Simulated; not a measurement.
CaB6:
```xyz
7
Lattice="4.1481 0.0000 0.0000 0.0000 4.1481 0.0000 0.0000 0.0000 4.1481" Properties=species:S:1:pos:R:3 pbc="T T T"
Ca     0.0000     0.0000     0.0000
B      0.8372     2.0741     2.0741
B      3.3109     2.0741     2.0741
B      2.0741     2.0741     0.8372
B      2.0741     2.0741     3.3109
B      2.0741     0.8372     2.0741
B      2.0741     3.3109     2.0741
```

Relaxed with PBE. Special points in fractions of this cell's reciprocal vectors: Γ (0.000, 0.000, 0.000); X (0.000, 0.500, 0.000); M (0.500, 0.500, 0.000); R (0.500, 0.500, 0.500).

**Question.** List the band energies nearest the Fermi level at these points for PBE (plane waves, PAW).

**Answer.** In eV from the Fermi level; about four levels below and three above (degenerate sets whole), none deeper than 8.9 eV; points with the same levels are listed once.

```csv
k,below,above
Γ,-5.34 -5.34 -0.37 -0.37 -0.37,2.78 2.78 2.78
X,-2.42 -2.42 -1.82 -0.12,0.02 3.14 3.14
M,-2.73 -2.73 -1.52 -1.52,3.03 3.03 3.99
R,-4.39 -4.39 -4.39 -1.13 -1.13 -1.13,4.20 4.67 4.67
```

Space group Pm-3m. The cell was relaxed with PBE under the symmetry of its start. The measured gap is 1.00 eV (temperature not stated; as given in Zhigang Wu, D. J. Singh, R. E. Cohen, Physical Review B (2004), arXiv:cond-mat/0401246), which this level misses. The Fermi level of a semimetal is unsure by some 0.05 eV on such meshes.

Potentials: the later of the program's two PAW sets.
